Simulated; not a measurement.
## Property card for Ti

Ti:
```cif
data_Ti2
_chemical_formula_sum 'Ti2'
_space_group_name_H-M_alt 'P63/mmc'
_space_group_IT_number 194
_space_group_name_Hall '-P 6c 2c'
_cell_length_a 2.93900
_cell_length_b 2.93900
_cell_length_c 4.64816
_cell_angle_alpha 90.000
_cell_angle_beta 90.000
_cell_angle_gamma 120.000
loop_
_atom_site_label
_atom_site_type_symbol
_atom_site_symmetry_multiplicity
_atom_site_Wyckoff_symbol
_atom_site_fract_x
_atom_site_fract_y
_atom_site_fract_z
_atom_site_occupancy
Ti1 Ti 2 c 0.33333 0.66667 0.25000 1
```

Space group P6_3/mmc (No. 194), hcp (Mg type); conventional cell a = 2.939 Å, b = 2.939 Å, c = 4.648 Å, α = 90.00°, β = 90.00°, γ = 120.00°.

Method: PBE in a plane-wave PAW code. The cell and atoms are relaxed at this level. Other levels are named where they apply.

Cell and energy:

Volume per atom: 17.39 Å³
Density: 4.57 g/cm³

Electronic structure:

- Electronic character = metallic (no gap)
- Density of states at the Fermi level = 0.91 states/eV per atom (mean over ±0.08 eV)

Mechanics:

Bulk modulus (Birch–Murnaghan fit): 112 GPa
Pressure derivative B′: 3.6

Measured values beside these (the calculation is for a static lattice, so differences also hold thermal and zero-point effects unless the basis says static lattice):

| quantity | measured | PBE | basis and source |
|---|---|---|---|
| V (Å³/atom) | 17.50 | 17.39 | static lattice; 0 K; as given in K. Lejaeghere, V. Van Speybroeck, G. Van Oost et al., Critical reviews in solid state and materials sciences (2013), arXiv:1204.2733 |
| B₀ (GPa) | 108 | 112 | static lattice; 0 K; zero-point energy and finite temperature contributions removed; as given in Vázquez-Parga, Fernández-Martínez, Viñes, J. Chem. Theory Comput. (2023), doi:10.1021/acs.jctc.3c00612 |

The cell was relaxed with PBE under the symmetry of its start. No spin polarisation was allowed. Axis ratios of metals converge slowly with the k-mesh, so a and c are less sure than the volume.

Potentials: the earlier of the program's two PAW sets.
